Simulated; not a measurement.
With DFT-PBEsol with PAW potentials, Mg2Si in the fluorite or antifluorite type structure (Fm-3m) relaxes to a = 6.326 Å. Si has 8 nearest neighbours from 2.74 Å (cubic); Mg has 4 nearest neighbours from 2.74 Å (tetrahedral). Its formation energy from the elements is -0.16 eV/atom, with no fitted shifts.

The Kohn–Sham gap is 0.11 eV (indirect). The valence maximum lies at Γ and the conduction minimum at X (3 equivalent valleys). The screened hybrid HSE06 puts the gap at 0.56 eV. The electron mass is 0.18, 0.18, 0.58 mₑ (principal values).

The bulk modulus is 56.0 GPa. The relaxed-ion elastic constants in GPa are C11 = 119, C12 = 24.6, C44 = 46.3. The elastic constants imply a Debye temperature near 571 K. Bader charges are Si -2.95, Mg +1.47 e.

Measured, for comparison: gap (eV) 0.77 [indirect, Γ–X; temperature not stated; as given in Byungki Ryu, Sungjin Park, Eun-Ae Choi et al., Journal of the Korean Physical Society (2019), arXiv:1905.06140] against 0.11; HSE06 0.56; B₀ (GPa) 55.0 [temperature not stated; sources disagree; as given in M. Råsander, M. A. Moram, The Journal of Chemical Physics (2015), arXiv:1505.02379] against 56.0; C11 (GPa) 121 [temperature not stated; as given in M. Råsander, M. A. Moram, The Journal of Chemical Physics (2015), arXiv:1505.02379] against 119. The calculation is for a static lattice.

The cell was relaxed with PBEsol under the symmetry of its start. The references are the lowest solids computed at this level, not always the standard phases.

Potentials: the later of the program's two PAW sets.
